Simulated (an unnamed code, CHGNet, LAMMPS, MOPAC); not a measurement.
# Zinc-blende ZnSe, lattice parameter a

Reference value: 5.668 Å (measured, room temperature, not corrected to a static lattice; as tabulated in Albrecht et al. (1997), arXiv:cond-mat/9706128).

```csv
level (code),value (Å),difference (%)
Stillinger–Weber CdTeZnSeHgS0.sw (LAMMPS),5.669,+0.02
PM3 semi-empirical Hartree-Fock (MOPAC),5.687,+0.34
CHGNet-r²SCAN,5.657,-0.19
LDA (unnamed code),5.567,-1.78
PBE (unnamed code),5.733,+1.15
RPBE (unnamed code),5.808,+2.47
PBEsol-D3(BJ) (unnamed code),5.575,-1.64
r²SCAN (unnamed code),5.665,-0.05
HSE06 (unnamed code),5.701,+0.58
HSE06-D3(BJ) (unnamed code),5.620,-0.85
r²SCAN50 (unnamed code),5.659,-0.16
Hartree–Fock (unnamed code),5.868,+3.53
```

The reference is not for a static lattice or low temperature, so close values are not ranked against it. Off by more than 1.25 %, or 1.75 % on the side where a correction would as a rule narrow the miss (bounds picked here): Hartree–Fock (+3.53 %), RPBE (+2.47 %), LDA (-1.78 %).

The measured value isn't corrected to a static lattice, so vibrations enter the comparison. A static lattice is as a rule a little smaller than the measured one. PM3 semi-empirical Hartree-Fock (MOPAC): the method was fitted mainly to molecules. PM3 semi-empirical Hartree-Fock (MOPAC): the run uses a supercell at the zone centre in place of a k mesh. Hartree–Fock: the cell's volume is over a tenth larger than the measured one. The zinc-blende structure was held and only the volume varied, so this is the level's own overestimate. Cutoffs and k meshes differ between the levels. The unnamed code's density-functional and Hartree–Fock values are scalar-relativistic unless marked +SOC, with PAW data made under PBE.

Empirical potentials (Stillinger–Weber CdTeZnSeHgS0.sw) are fitted to chosen data: where that held the value shown, agreement is built in, and what lay outside the fit can be far off. Machine-learned potentials (CHGNet-r²SCAN) are trained on DFT data: a solid inside that data is no test of them.

Differences are worked out from the printed values.

The unnamed code is a quantum-chemistry and plane-wave program.
